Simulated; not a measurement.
How well does each level of theory give the band gap of chalcopyrite AgInS2?

Reference value: 1.87 eV (measured, temperature not stated, not corrected to a static lattice, direct or pseudo-direct at Γ; as tabulated in Ghosh et al. (2024), arXiv:2401.16805).

```json
[
 {"level (code)": "LDA", "value (eV)": "0.19", "cell (Å³/atom)": "23.05", "difference (eV)": "-1.68"},
 {"level (code)": "PBEsol", "value (eV)": "0.26", "cell (Å³/atom)": "23.85", "difference (eV)": "-1.61"},
 {"level (code)": "r²SCAN", "value (eV)": "0.82", "cell (Å³/atom)": "24.62", "difference (eV)": "-1.05"},
 {"level (code)": "r²SCAN+rVV10", "value (eV)": "0.78", "cell (Å³/atom)": "24.24", "difference (eV)": "-1.09"}
]
```

Of the ranked levels r²SCAN (-1.05 eV) comes nearest. Farthest off among them: LDA (-1.68 eV). No ranked level lands within 0.5 eV. Even the nearest is off by 1.05 eV. All 4 levels lie below the reference.

Density-functional gaps are differences of (generalised) Kohn–Sham levels of a static lattice; semilocal ones lie below quasiparticle gaps as a rule. Measured gaps hold zero-point and thermal shifts unless a correction is named. Levels without +SOC have no spin–orbit coupling; where heavier elements are present it shifts gaps, mostly down, and can invert bands.  Each level is taken at its own relaxed cell. Cutoffs differ between the levels. The program's density-functional and Hartree–Fock values are scalar-relativistic unless marked +SOC, with PAW data made under PBE.

Differences are worked out from the printed values.

The program is a first-principles code.
